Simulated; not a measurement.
LuPd3 (Cu3Au type, space group No. 221), plane-wave PAW PBE, all energies at zero smearing, with the estimated change up to a 700 eV cutoff added, with one set of potentials and settings (totals compare only within such a set). Cell of 4 atoms (1 Lu, 3 Pd): -35654.503 eV.

| element | reference phase | E (eV/atom) |
|---|---|---|
| Lu | P6_3/mmc, 2 atoms in the cell | -14732.4262 |
| Pd | Fm-3m, 1 atoms in the cell | -6972.8544 |

Formation energy per atom, worked out: (-35654.503 − 1×(-14732.4262) − 3×(-6972.8544))/4 = -0.878 eV/atom (-85 kJ per mol of atoms), at 0 K, without zero-point energy or fitted corrections.

Measured, for comparison: ΔH_f (eV/atom) -0.92 [room temperature; 298 K; as given in Amanda Wang, Ryan Kingsbury, Matthew McDermott et al., Scientific Reports (2021), doi:10.1038/s41598-021-94550-5] against -0.88. The calculation is for a static lattice.

Space group Pm-3m (Cu3Au type). The workflow started from an entry of the Crystallography Open Database (COD). Its standing as an ambient phase is unchecked. The PBE relaxation kept the symmetry of its start; whether a distortion lowers the energy is not shown. The run is not spin-polarised. The references are the lowest solids computed at this level, not always the standard phases. Scalar-relativistic: spin–orbit coupling is off unless named, which matters more the heavier the elements.

Potentials: the later of the program's two PAW sets.
